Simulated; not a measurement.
# SiNH₄ (doublet): one geometry, many settings at distance N1–H4 along a hydrogen transfer = 1.195 Å

What do other methods and options give for SiNH₄ (doublet) at this geometry, and how long do they take?

Method: the settings change from run to run; program: unnamed code, Gaussian basis.

11 further runs of the same task are left out: 10 that didn't finish, 1 set aside as unsound or not needed.

## (1) What is computed

The geometry derives from fragments relaxed apart (PBE0/def2-TZVP) and kept rigid, so it is no stationary point. A hydrogen atom is moved between rigid fragments.

6 atoms, charge 0, spin multiplicity 2.

Atoms are counted from 1 here; the program's logs count them from 0.

Bond lengths: N1–H2 1.012 Å, N1–H3 1.012 Å, N1–H4 1.195 Å, H4–Si5 1.577 Å, Si5–H6 1.532 Å. Angles: H2–N1–H3 107.1°, H2–N1–H4 107.1°, H3–N1–H4 107.1°, N1–H4–Si5 180.0°, H4–Si5–H6 105.0°.

## (2) HF/6-31G

in.yaml

```yaml
crystal:
  periodic: [false, false, false]
  atoms:
    - {symbol: N, position_ang: [-1.770269, 0.019973, -0.019236]}
    - {symbol: H, position_ang: [-2.067549, 0.987807, -0.019236]}
    - {symbol: H, position_ang: [-2.067548, -0.382326, 0.861023]}
    - {symbol: H, position_ang: [-0.575269, 0.019973, -0.019236]}
    - {symbol: Si, position_ang: [1.001731, 0.019973, -0.019236]}
    - {symbol: H, position_ang: [1.398166, -1.459540, -0.019236]}
basis:
  gaussian: {orbitals: 6-31G}
magnetization: {spin_polarized: false, initial_magnetization: 1}
hamiltonian: {xc: hf}
scf: {lower_state_search: off}
output: {orbitals: {seedname: orbitals}}
```

Launch:

```
$ dft run in.yaml --threads 1 --pin off --events-out ev --progress --plain --max-ram 2393MiB
```

Output:

```text
Functional definition: HF
  name "HF"
  cite "Fock, Z. Phys. 61, 126 (1930) doi:10.1007/BF01340294"
  parent pbe
  exchange = exact_x
  correlation = 0
these checks for a lower state are left out or cut short: stability, starts, cluster_reference, orbital_swaps, neighbouring_geometries, increment
400 factors; integrals over basis functions are off by at most 2.5e-4 eV
mean field evaluation 1: about -9398.3525 eV, gradient 2.9e1 eV
mean field evaluation 2: about -9398.3523 eV, gradient 2.9e1 eV
mean field evaluation 4: about -9400.6693 eV, gradient 2.1e0 eV
mean field evaluation 8: about -9400.6999 eV, gradient 5.1e-2 eV
mean field evaluation 16: about -9401.1118 eV, gradient 5.7e-1 eV
mean field -9401.11219639 eV, -345.4845009146 hartree, gradient 3.4e-6 eV, S^2 0.750000; 0 other end points of the search recorded, 0 dependent functions left out
reference -9401.11219639 eV, -345.4845009146 hartree; 13, 12 occupied and 17, 18 virtual orbitals, 400 factors
Total energy: -9401.11219639 eV, -345.4845009146 hartree
Checks for a lower state left out: stability, starts, cluster_reference, orbital_swaps, neighbouring_geometries, increment
```

It took 0.24 s on 1 thread of Arm Neoverse V1, shared host.

## (3) CCSD on ROHF/STO-3G

Edit in.yaml of step 2 so:

```diff
@@ -10,6 +10,7 @@
 basis:
-  gaussian: {orbitals: 6-31G}
+  gaussian: {orbitals: STO-3G}
 magnetization: {spin_polarized: false, initial_magnetization: 1}
-hamiltonian: {xc: hf}
+hamiltonian: {pseudopotentials: {relativity: none}}
+correlation: {method: ccsd, electrons: outside_noble_gas}
 scf: {lower_state_search: off}
-output: {orbitals: {seedname: orbitals}}
+output: {forces: true}
```

The command is unchanged.

Output:

```text
Functional definition: HF
  name "HF"
  cite "Fock, Z. Phys. 61, 126 (1930) doi:10.1007/BF01340294"
  parent pbe
  exchange = exact_x
  correlation = 0
these checks for a lower state are left out or cut short: starts, cluster_reference, orbital_swaps, neighbouring_geometries, increment
209 factors; integrals over basis functions are off by at most 3.7e-5 eV
mean field evaluation 1: about -9290.0905 eV, gradient 1.8e1 eV
mean field evaluation 2: about -9290.1584 eV, gradient 1.8e1 eV
mean field evaluation 4: about -9291.4659 eV, gradient 9.4e-1 eV
mean field evaluation 8: about -9291.4772 eV, gradient 1.6e-2 eV
mean field -9291.47725183 eV, -341.4554910153 hartree, gradient 3.0e-6 eV, S^2 0.750000; 0 other end points of the search recorded, 0 dependent functions left out
6 core orbitals not correlated: weight in the atoms' cores, before any rotation towards them, 1.000 or more for the frozen orbitals, at most 0.000 for the correlated occupied ones
reference -9291.47725183 eV, -341.4554910153 hartree; 7, 6 occupied and 5, 6 virtual orbitals, 209 factors
second order -2.10643076 eV of doubles, -0.08217324 eV of singles
cycle   1  -2.75460805 eV  change   -5.6e-1 eV  update   6.8e-2
cycle   2  -3.08572730 eV  change   -3.3e-1 eV  update   3.1e-2
cycle   3  -3.10310877 eV  change   -1.7e-2 eV  update   1.0e-2
cycle   4  -3.10319191 eV  change   -8.3e-5 eV  update   5.8e-3
cycle   5  -3.10402643 eV  change   -8.3e-4 eV  update   3.2e-3
cycle   6  -3.10458998 eV  change   -5.6e-4 eV  update   1.4e-3
cycle   7  -3.10457430 eV  change    1.6e-5 eV  update   7.9e-4
cycle   8  -3.10468437 eV  change   -1.1e-4 eV  update   6.5e-4
cycle   9  -3.10472633 eV  change   -4.2e-5 eV  update   6.4e-4
cycle  10  -3.10470014 eV  change    2.6e-5 eV  update   6.4e-4
cycle  11  -3.10473215 eV  change   -3.2e-5 eV  update   6.4e-4
cycle  12  -3.10471780 eV  change    1.4e-5 eV  update   6.3e-4
cycle  13  -3.10426121 eV  change    4.6e-4 eV  update   5.5e-4
cycle  14  -3.10423956 eV  change    2.2e-5 eV  update   4.1e-4
cycle  15  -3.10432472 eV  change   -8.5e-5 eV  update   3.4e-4
cycle  16  -3.10434708 eV  change   -2.2e-5 eV  update   2.4e-4
cycle  17  -3.10426958 eV  change    7.8e-5 eV  update   1.5e-4
cycle  18  -3.10418757 eV  change    8.2e-5 eV  update   9.9e-5
cycle  19  -3.10414342 eV  change    4.4e-5 eV  update   7.5e-5
cycle  20  -3.10414917 eV  change   -5.8e-6 eV  update   5.3e-5
cycle  21  -3.10418286 eV  change   -3.4e-5 eV  update   3.4e-5
cycle  22  -3.10419836 eV  change   -1.6e-5 eV  update   1.6e-5
cycle  23  -3.10419779 eV  change    5.7e-7 eV  update   7.4e-6
cycle  24  -3.10419240 eV  change    5.4e-6 eV  update   4.0e-6
cycle  25  -3.10419027 eV  change    2.1e-6 eV  update   1.8e-6
cycle  26  -3.10419023 eV  change    4.1e-8 eV  update   8.3e-7
cycle  27  -3.10419043 eV  change   -2.0e-7 eV  update   4.2e-7
cycle  28  -3.10419044 eV  change   -9.7e-9 eV  update   2.1e-7
cycle  29  -3.10419036 eV  change    7.5e-8 eV  update   9.7e-8
the calculation of the forces begins
Total energy: -9294.58144219 eV, -341.5695679071 hartree
Atom 0 at    -1.770269     0.019973    -0.019236 Å, force     0.703915    -2.439817    -3.595038 eV/Å
Atom 1 at    -2.067549     0.987807    -0.019236 Å, force    -0.484635     2.612198     0.628379 eV/Å
Atom 2 at    -2.067548    -0.382326     0.861023 Å, force    -0.576372    -0.541043     2.621584 eV/Å
Atom 3 at    -0.575269     0.019973    -0.019236 Å, force    -3.430043    -0.030372     0.320693 eV/Å
Atom 4 at     1.001731     0.019973    -0.019236 Å, force     4.406619    -0.169160     0.004267 eV/Å
Atom 5 at     1.398166    -1.459540    -0.019236 Å, force    -0.619484     0.568195     0.020116 eV/Å
Dipole moment:     0.268905     0.160519     0.249240 e Å
Checks for a lower state left out: starts, cluster_reference, orbital_swaps, neighbouring_geometries, increment
```

Run time: 0.39 s. Hardware: 1 thread of Arm Neoverse V1, shared host.

From the report: correlation -3.1042 eV; T1 0.038; largest double amplitude 0.08.

## (4) CISD/6-31G*

Edit in.yaml of step 3 so:

```diff
@@ -10,7 +10,4 @@
 basis:
-  gaussian: {orbitals: STO-3G}
+  gaussian: {orbitals: "6-31G*", point_charges: [{charge: -0.50, position_ang: [5.811, -0.944, 0.345]}]}
 magnetization: {spin_polarized: false, initial_magnetization: 1}
-hamiltonian: {pseudopotentials: {relativity: none}}
-correlation: {method: ccsd, electrons: outside_noble_gas}
-scf: {lower_state_search: off}
-output: {forces: true}
+correlation: {active_space: {ras: {orbitals: [6, 1, 29], electrons: 13, max_holes: 2, max_particles: 2}, fixed_orbitals: true}}
```

Same command.

Output:

```text
Functional definition: HF
  name "HF"
  cite "Fock, Z. Phys. 61, 126 (1930) doi:10.1007/BF01340294"
  parent pbe
  exchange = exact_x
  correlation = 0
430 factors; integrals over basis functions are off by at most 9.7e-4 eV
mean field evaluation 1: about -9399.2030 eV, gradient 3.1e1 eV
mean field evaluation 2: about -9399.2216 eV, gradient 3.1e1 eV
mean field evaluation 4: about -9401.7415 eV, gradient 2.3e0 eV
mean field evaluation 8: about -9401.7813 eV, gradient 1.8e-1 eV
mean field evaluation 16: about -9401.7832 eV, gradient 2.7e-2 eV
mean field evaluation 32: about -9402.1944 eV, gradient 1.8e-6 eV
mean field -9402.19437458 eV, -345.5242702294 hartree, gradient 1.8e-6 eV, S^2 0.750000; 4 other end points of the search recorded, 0 dependent functions left out
reference -9402.19437458 eV, -345.5242702294 hartree; 13, 12 occupied and 29, 30 virtual orbitals, 430 factors
state -9409.10249859 eV, -345.7781391044 hartree
Total energy: -9409.10249859 eV, -345.7781391044 hartree
```

Run time: 3 s. Hardware: 1 thread of Arm Neoverse V1, shared host.

From the report: 79,206 determinants.

## (5) BCCD(T)/cc-pVDZ

in.yaml

```yaml
crystal:
  periodic: [false, false, false]
  atoms:
    - {symbol: N, position_ang: [-1.770269, 0.019973, -0.019236]}
    - {symbol: H, position_ang: [-2.067549, 0.987807, -0.019236]}
    - {symbol: H, position_ang: [-2.067548, -0.382326, 0.861023]}
    - {symbol: H, position_ang: [-0.575269, 0.019973, -0.019236]}
    - {symbol: Si, position_ang: [1.001731, 0.019973, -0.019236]}
    - {symbol: H, position_ang: [1.398166, -1.459540, -0.019236]}
basis:
  gaussian: {orbitals: cc-pVDZ}
magnetization: {spin_polarized: true, initial_magnetization: 1}
hamiltonian: {xc: {name: B3LYP}}
correlation: {method: bccd_t, electrons: outside_noble_gas}
output: {forces: true}
```

Launched as before.

Output:

```text
Functional definition: B3LYP
  name "B3LYP"
  cite "Stephens, Devlin, Chabalowski & Frisch, J. Phys. Chem. 98, 11623 (1994) doi:10.1021/j100096a001"
  cite "Becke, Phys. Rev. A 38, 3098 (1988) doi:10.1103/PhysRevA.38.3098"
  cite "Lee, Yang & Parr, Phys. Rev. B 37, 785 (1988) doi:10.1103/PhysRevB.37.785"
  cite "Vosko, Wilk & Nusair, Can. J. Phys. 58, 1200 (1980) doi:10.1139/p80-159"
  parameter a0 = 0.2
  parameter ax = 0.72
  parameter ac = 0.81
  exchange = (1 - a0 - ax)*slater_x + ax*b88_x + a0*exact_x
  correlation = (1 - ac)*vwn_rpa_c + ac*lyp_c
493 factors; integrals over basis functions are off by at most 1.3e-3 eV
mean field evaluation 1: about -9421.4886 eV, gradient 4.1e1 eV
mean field evaluation 2: about -9421.5803 eV, gradient 4.1e1 eV
mean field evaluation 4: about -9427.2118 eV, gradient 1.5e1 eV
mean field evaluation 8: about -9429.1012 eV, gradient 6.5e-1 eV
mean field evaluation 16: about -9429.3290 eV, gradient 5.7e-1 eV
mean field evaluation 32: about -9429.3421 eV, gradient 5.3e-2 eV
mean field evaluation 64: about -9411.4765 eV, gradient 2.0e1 eV
mean field -9429.34400384 eV, -346.5220007020 hartree, gradient 1.8e-6 eV, S^2 0.756013; 6 other end points of the search recorded, 0 dependent functions left out
6 core orbitals not correlated: weight in the atoms' cores, before any rotation towards them, 1.000 or more for the frozen orbitals, at most 0.000 for the correlated occupied ones
reference -9402.73497048 eV, -345.5441367625 hartree; 7, 6 occupied and 39, 40 virtual orbitals, 493 factors
second order -7.76690714 eV of doubles, -0.25951089 eV of singles
cycle   1  -8.37094494 eV  change   -3.5e-1 eV  update   8.1e-2
cycle   2  -8.62411108 eV  change   -2.5e-1 eV  update   3.2e-2
cycle   3  -8.72759373 eV  change   -1.0e-1 eV  update   1.4e-2
cycle   4  -8.73285094 eV  change   -5.3e-3 eV  update   5.1e-3
cycle   5  -8.73298461 eV  change   -1.3e-4 eV  update   2.8e-3
cycle   6  -8.73282802 eV  change    1.6e-4 eV  update   2.0e-3
cycle   7  -8.73264895 eV  change    1.8e-4 eV  update   1.7e-3
cycle   8  -8.73296949 eV  change   -3.2e-4 eV  update   1.6e-3
cycle   9  -8.73389701 eV  change   -9.3e-4 eV  update   1.3e-3
cycle  10  -8.73345306 eV  change    4.4e-4 eV  update   8.7e-4
cycle  11  -8.73343613 eV  change    1.7e-5 eV  update   5.5e-4
cycle  12  -8.73359744 eV  change   -1.6e-4 eV  update   3.3e-4
cycle  13  -8.73374051 eV  change   -1.4e-4 eV  update   2.2e-4
cycle  14  -8.73374326 eV  change   -2.8e-6 eV  update   1.4e-4
cycle  15  -8.73370562 eV  change    3.8e-5 eV  update   1.0e-4
cycle  16  -8.73367006 eV  change    3.6e-5 eV  update   7.0e-5
cycle  17  -8.73367998 eV  change   -9.9e-6 eV  update   3.9e-5
cycle  18  -8.73368960 eV  change   -9.6e-6 eV  update   1.9e-5
cycle  19  -8.73369685 eV  change   -7.3e-6 eV  update   1.0e-5
cycle  20  -8.73369785 eV  change   -1.0e-6 eV  update   4.9e-6
cycle  21  -8.73369688 eV  change    9.8e-7 eV  update   2.7e-6
cycle  22  -8.73369600 eV  change    8.8e-7 eV  update   1.5e-6
cycle  23  -8.73369551 eV  change    4.8e-7 eV  update   7.7e-7
cycle  24  -8.73369562 eV  change   -1.1e-7 eV  update   4.8e-7
cycle  25  -8.73369566 eV  change   -3.5e-8 eV  update   3.4e-7
cycle  26  -8.73369574 eV  change   -8.2e-8 eV  update   2.8e-7
cycle  27  -8.73369574 eV  change    1.9e-9 eV  update   2.5e-7
cycle  28  -8.73369574 eV  change   3.5e-10 eV  update   2.2e-7
cycle  29  -8.73369579 eV  change   -4.8e-8 eV  update   1.9e-7
cycle  30  -8.73369576 eV  change    3.2e-8 eV  update   1.5e-7
cycle  31  -8.73369572 eV  change    4.0e-8 eV  update   1.2e-7
cycle  32  -8.73369574 eV  change   -2.6e-8 eV  update   9.5e-8
perturbative correction -0.26208172 eV, -0.0096313257 hartree
the calculation of the forces begins
Total energy: -9411.73074795 eV, -345.8747254868 hartree
Atom 0 at    -1.770269     0.019973    -0.019236 Å, force     2.019908    -1.395165    -1.215476 eV/Å
Atom 1 at    -2.067549     0.987807    -0.019236 Å, force     0.443470     0.851082     0.202511 eV/Å
Atom 2 at    -2.067548    -0.382326     0.861023 Å, force     0.153439    -0.167481     0.796942 eV/Å
Atom 3 at    -0.575269     0.019973    -0.019236 Å, force    -5.452393     0.632461     0.109540 eV/Å
Atom 4 at     1.001731     0.019973    -0.019236 Å, force     3.072507     0.214871     0.091062 eV/Å
Atom 5 at     1.398166    -1.459540    -0.019236 Å, force    -0.236931    -0.135768     0.015420 eV/Å
Dipole moment:    -0.226783     0.152334     0.257793 e Å
```

Wall time 22 s (1 thread of Arm Neoverse V1, shared host); peak memory 0.26 GiB.

From the report: ⟨S²⟩ of the determinant 0.756 (pure doublet: 0.75); correlation -8.9958 eV; largest double amplitude 0.09.

## (6) The runs in one table

Where basis and cores are those of an earlier UCCSDT(Q)/cc-pVDZ run (-9411.8410 eV), and the state is the same kind, the miss against it is given.

```tsv
level	correlated	functions	energy (eV)	from UCCSDT(Q) (meV)	time
HF/6-31G		30	-9401.1122		0.24 s
CCSD on ROHF/STO-3G	outside noble gas	18	-9294.5814		0.39 s
CISD/6-31G* (beside a point charge)	outside noble gas	42	-9409.1025		3 s
BCCD(T)/cc-pVDZ (on B3LYP orbitals)	outside noble gas	52	-9411.7307	110.3	22 s
```

## (7) Summary of results

| quantity | value |
| --- | --- |
| runs | 4 |
| quickest | HF/6-31G, 0.24 s |
| slowest | BCCD(T)/cc-pVDZ (on B3LYP orbitals), 22 s |

In words: Total energies in different bases, with other cores or another treatment of relativity can't be set against each other. BCCD(T)/cc-pVDZ (on B3LYP orbitals) took 92 times as long as HF/6-31G; the jobs differ in more than the method. Cores frozen from Kohn-Sham orbitals shift the total energy.
